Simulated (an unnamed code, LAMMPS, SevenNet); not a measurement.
## Rock-salt BaO, bulk modulus

Reference value: 74.1 GPa (measured, 300 K, no zero-point or thermal correction; as tabulated in Santana et al. (2016), arXiv:1608.06321).

Q: What do ionic model lewis1985b, SevenNet-l3i5, LDA, BLYP, PBE, RPBE, PBE-D3(BJ), PBEsol-D3(BJ), rVV10, B3LYP (VWN-RPA form), PBE0, Hartree–Fock give, and how far is each from the reference?

A: 
```tsv
level (code)	value (GPa)	cell (Å³/atom)	difference (%)
ionic model lewis1985b (shell model, LAMMPS)	78.6	20.94	+6.1
SevenNet-l3i5	68.9	22.09	-7.0
LDA (unnamed code)	85.9	20.06	+15.9
BLYP (unnamed code)	64.1	22.55	-13.5
PBE (unnamed code)	69.1	21.65	-6.7
RPBE (unnamed code)	61.4	22.43	-17.1
PBE-D3(BJ) (unnamed code)	73.3	21.12	-1.1
PBEsol-D3(BJ) (unnamed code)	83.6	20.13	+12.8
rVV10 (unnamed code)	74.0	21.65	-0.1
B3LYP (VWN-RPA form) (unnamed code)	70.5	21.95	-4.9
PBE0 (unnamed code)	75.9	21.15	+2.4
Hartree–Fock (unnamed code)	72.6	22.38	-2.0
```

The reference is not for a static lattice or low temperature, so close values are not ranked against it.

The measured value isn't corrected to a static lattice, so vibrations enter the comparison. A static lattice is as a rule stiffer than a warm one, by over a tenth in soft solids.  Each level is taken at its own relaxed cell. Cutoffs and k meshes differ between the levels. The unnamed code's density-functional and Hartree–Fock values are scalar-relativistic unless marked +SOC, with PAW data made under PBE.

Empirical potentials (ionic model lewis1985b) are fitted to chosen data: where that held the value shown, agreement is built in, and what lay outside the fit can be far off. Machine-learned potentials (SevenNet-l3i5) are trained on DFT data: a solid inside that data is no test of them.

Differences are worked out from the printed values.

The unnamed code is a first-principles code.
